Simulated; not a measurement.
# C5H6O: geometry optimisation, by script

What geometry does C5H6O take? Aim: a geometry optimisation, for C5H6O, run from a script.

Program: the Python package of the program. Level of theory: B3LYP+D4/def2-SVP. These are calculated values, not measurements.

**What was measured.**

From “Millimeter-Wave Spectroscopy of Methylfuran Isomers: Local vs. Global Treatments of the Internal Rotation”, 2022, pmc:9182110, for the gas of C5H6O: rotational constant 8890.48 ± 0.014 MHz at 300 K; dipole moment 1.03 D.

The runs below are set against these values where they give the same quantity.

### Step 1. The system

Bond lengths: C1–C2 1.481 Å, C2–C3 1.423 Å, C3–C4 1.375 Å, C4–O5 1.357 Å, C2–C6 1.380 Å, O5–C6 1.357 Å, C1–H7 1.095 Å, C1–H8 1.095 Å, C1–H9 1.095 Å, C3–H10 1.081 Å, C4–H11 1.081 Å, C6–H12 1.081 Å. Angles (14 of 19 angles, heavy atoms first): C1–C2–C3 127.5°, C1–C2–C6 127.1°, C3–C2–C6 105.4°, C2–C3–C4 106.5°, C3–C4–O5 110.4°, C4–O5–C6 106.8°, C2–C6–O5 110.9°, C2–C1–H7 110.9°, C2–C1–H8 110.3°, C2–C1–H9 111.1°, C2–C3–H10 127.6°, C4–C3–H10 125.9°, C3–C4–H11 134.0°, O5–C4–H11 115.6°.

The script holds or builds the structure itself.

### Step 2. The code

opt_c5h6o.py reads:

```python
import itertools

import dft as az
from ase.data import atomic_numbers, covalent_radii
import numpy as np

GEOMETRY = """
C    -1.75330   -0.10110   -0.02060
C    -0.28080    0.05690    0.00060
C     0.70140   -0.97240   -0.00400
C     1.92490   -0.34540    0.01750
O     1.76560    1.00180    0.03320
C     0.42960    1.23990    0.02170
H    -2.23380    0.63400    0.63310
H    -2.13570    0.03830   -1.03670
H    -2.04690   -1.09860    0.32200
H     0.53700   -2.04080   -0.02090
H     2.94750   -0.69560    0.02340
H     0.14440    2.28290    0.03070
"""

geometry = az.Crystal.molecule()
for line in GEOMETRY.strip().splitlines():
    symbol, *xyz = line.split()
    geometry = geometry.atom(symbol, [float(v) for v in xyz])

setup = geometry.calculation().basis(gaussian="def2-SVP").functional("B3LYP", dispersion="d4")
symbols = [site.symbol for site in geometry.cartesian_sites]
start = np.array([site.position_ang for site in geometry.cartesian_sites], dtype=float)
def progress(event):
    if event["event"] == "relax_step":
        row = event["data"]
        print(f"step {row['step']:3d}  E = {row['lagrangian_ev']:.6f} eV  largest force component {row['allowed_force_max_ev_ang']:.4f} eV/A")


report = setup.relax(force_tolerance=0.005).session().plan().execute(on_event=progress).report
end = np.array(report["positions_ang"])

print("reference energy %16.6f eV" % report["reference_energy_ev"])
print("total energy     %16.6f eV" % report["free_energy_ev"])
print("occupied orbitals outside the frozen core (up, down):", report["n_occupied"], " frozen:", report["n_frozen"], " virtual:", report["n_virtual"])

radius = [covalent_radii[atomic_numbers[s]] for s in symbols]
span = lambda where, i, j: np.linalg.norm(where[i] - where[j])
bonded = [(i, j) for i, j in itertools.combinations(range(len(symbols)), 2) if min(span(start, i, j), span(end, i, j)) < 1.2 * (radius[i] + radius[j])]
print("pair        before    after (A)")
for i, j in bonded:
    print(f"{symbols[i]}{i}-{symbols[j]}{j}".ljust(10), f"{span(start, i, j):8.4f} {span(end, i, j):8.4f}")
with open("c5h6o_opt.xyz", "w") as handle:
    handle.write(f"{len(symbols)}\nrelaxed C5H6O\n")
    handle.writelines(f"{s:2s} {x:11.6f} {y:11.6f} {z:11.6f}\n" for s, (x, y, z) in zip(symbols, end))
```

### Step 3. The input behind the calls

The package turns the script's settings into the engine's input:

```yaml
crystal:
  periodic: [false, false, false]
  atoms:
    - { symbol: C, position_ang: [-1.7533, -0.1011, -0.0206] }
    - { symbol: C, position_ang: [-0.2808, 0.0569, 0.0006] }
    - { symbol: C, position_ang: [0.7014, -0.9724, -0.004] }
    - { symbol: C, position_ang: [1.9249, -0.3454, 0.0175] }
    - { symbol: O, position_ang: [1.7656, 1.0018, 0.0332] }
    - { symbol: C, position_ang: [0.4296, 1.2399, 0.0217] }
    - { symbol: H, position_ang: [-2.2338, 0.634, 0.6331] }
    - { symbol: H, position_ang: [-2.1357, 0.0383, -1.0367] }
    - { symbol: H, position_ang: [-2.0469, -1.0986, 0.322] }
    - { symbol: H, position_ang: [0.537, -2.0408, -0.0209] }
    - { symbol: H, position_ang: [2.9475, -0.6956, 0.0234] }
    - { symbol: H, position_ang: [0.1444, 2.2829, 0.0307] }
basis:
  gaussian:
    orbitals: def2-SVP
hamiltonian:
  xc: b3lyp
  dispersion: d4
relax:
  f_tol: 0.005
```

### Step 4. Launch

Launch:

```sh
$ python opt_c5h6o.py
```

What it wrote:

```text
step   1  E = -7324.192972 eV  largest force component 0.8935 eV/A
step   2  E = -7324.218659 eV  largest force component 0.3736 eV/A
step   3  E = -7324.223620 eV  largest force component 0.1023 eV/A
step   4  E = -7324.229431 eV  largest force component 0.0952 eV/A
step   5  E = -7324.241289 eV  largest force component 0.0937 eV/A
step   6  E = -7324.210341 eV  largest force component 0.7911 eV/A
step   7  E = -7324.245039 eV  largest force component 0.2477 eV/A
step   8  E = -7324.240651 eV  largest force component 0.3156 eV/A
step   9  E = -7324.247810 eV  largest force component 0.0500 eV/A
step  10  E = -7324.248756 eV  largest force component 0.0603 eV/A
step  11  E = -7324.207727 eV  largest force component 0.8439 eV/A
step  12  E = -7324.249389 eV  largest force component 0.0035 eV/A
step  13  E = -7324.249582 eV  largest force component 0.0141 eV/A
step  14  E = -7324.249612 eV  largest force component 0.0052 eV/A
step  15  E = -7324.249612 eV  largest force component 0.0062 eV/A
step  16  E = -7324.249615 eV  largest force component 0.0006 eV/A
reference energy     -7323.841730 eV
total energy         -7324.249844 eV
occupied orbitals outside the frozen core (up, down): [22, 22]  frozen: 0  virtual: [92, 92]
pair        before    after (A)
C0-C1        1.4811   1.4972
C0-H6        1.0948   1.1002
C0-H7        1.0946   1.1029
C0-H8        1.0948   1.1029
C1-C2        1.4227   1.4411
C1-C5        1.3801   1.3676
C2-C3        1.3750   1.3644
C2-H9        1.0811   1.0885
C3-O4        1.3567   1.3545
C3-H10       1.0809   1.0871
O4-C5        1.3571   1.3588
C5-H11       1.0813   1.0872
```

Run time: 95 s. Hardware: 1 thread of Arm Neoverse V2, shared host; peak memory 0.34 GiB.

It wrote c5h6o_opt.xyz:

```xyz
12
relaxed C5H6O
C    -1.760415   -0.094748   -0.028663
C    -0.272786    0.070425    0.007649
C     0.723713   -0.961352   -0.130941
C     1.935665   -0.342444   -0.032192
O     1.772301    0.988889    0.156302
C     0.434939    1.228094    0.178896
H    -2.273460    0.869346    0.104944
H    -2.094645   -0.522702   -0.988589
H    -2.109423   -0.773971    0.767039
H     0.548887   -2.024713   -0.284099
H     2.961557   -0.699503   -0.074239
H     0.133566    2.262578    0.323893
```

### Step 5. Size and end state of the run

The report of the run holds:

| item | value |
| --- | --- |
| SCF cycles in all | 134 |
| orbitals | 114 |
| total energy (eV) | -7324.24984 |

### Step 6. How the relaxation went

The steps of the relaxation:

```
step  E - E(step 1) (eV)  largest force component (eV/Å)
   1              0.0000                          0.8935
   2             -0.0257                          0.3736
   3             -0.0306                          0.1023
   4             -0.0365                          0.0952
   5             -0.0483                          0.0937
   6             -0.0174                          0.7911
   7             -0.0521                          0.2477
   8             -0.0477                          0.3156
   9             -0.0548                          0.0500
  10             -0.0558                          0.0603
  11             -0.0148                          0.8439
  12             -0.0564                          0.0035
  13             -0.0566                          0.0141
  14             -0.0566                          0.0052
  15             -0.0566                          0.0062
  16             -0.0566                          0.0006
```

Step 1 is the start. Steps 6, 8, 11, 15 were tried and not accepted.

Before: Bond lengths: C1–C2 1.481 Å, C2–C3 1.423 Å, C3–C4 1.375 Å, C4–O5 1.357 Å, C2–C6 1.380 Å, O5–C6 1.357 Å, C1–H7 1.095 Å, C1–H8 1.095 Å, C1–H9 1.095 Å, C3–H10 1.081 Å, C4–H11 1.081 Å, C6–H12 1.081 Å. Angles (14 of 19 angles, heavy atoms first): C1–C2–C3 127.5°, C1–C2–C6 127.1°, C3–C2–C6 105.4°, C2–C3–C4 106.5°, C3–C4–O5 110.4°, C4–O5–C6 106.8°, C2–C6–O5 110.9°, C2–C1–H7 110.9°, C2–C1–H8 110.3°, C2–C1–H9 111.1°, C2–C3–H10 127.6°, C4–C3–H10 125.9°, C3–C4–H11 134.0°, O5–C4–H11 115.6°.

After: Bond lengths: C1–C2 1.497 Å, C2–C3 1.441 Å, C3–C4 1.364 Å, C4–O5 1.354 Å, C2–C6 1.368 Å, O5–C6 1.359 Å, C1–H7 1.100 Å, C1–H8 1.103 Å, C1–H9 1.103 Å, C3–H10 1.088 Å, C4–H11 1.087 Å, C6–H12 1.087 Å. Angles (14 of 19 angles, heavy atoms first): C1–C2–C3 127.3°, C1–C2–C6 127.6°, C3–C2–C6 105.1°, C2–C3–C4 106.4°, C3–C4–O5 110.4°, C4–O5–C6 107.1°, C2–C6–O5 111.0°, C2–C1–H7 111.3°, C2–C1–H8 111.4°, C2–C1–H9 111.4°, C2–C3–H10 127.0°, C4–C3–H10 126.6°, C3–C4–H11 133.4°, O5–C4–H11 116.2°.

### Step 7. Outcome

| quantity | value |
| --- | --- |
| total energy | -7324.2498 eV |
| dipole moment | 0.87 D |
| moves of the relaxation | 11 |
| energy gained | 0.057 eV |
| last largest force component | 0.0006 eV/Å |

The relaxed geometry gives a rotational constant A of 8902.3 MHz for the commonest isotopes; measured is 8890.48 MHz (300 K; “Millimeter-Wave Spectroscopy of Methylfuran Isomers: Local vs. Global Treatments of the Internal Rotation”, 2022, pmc:9182110), a miss of +0.1 %. Ground-state constants hold zero-point motion. After 11 moves the largest shift is 0.580 Å, of atom 7 (H). A measured dipole moment of C5H6O is 1.03 D (quoted in “Millimeter-Wave Spectroscopy of Methylfuran Isomers: Local vs. Global Treatments of the Internal Rotation”, 2022, pmc:9182110); the calculated 0.87 D misses it by -15.1 %. The end point is the stationary point reached from this start; no frequency run checks that it is a minimum, and the basis set is modest. Total less reference energy is the dispersion correction. b3lyp holds the VWN-RPA fit, as in Gaussian; the form of ORCA and Turbomole is b3lyp5.
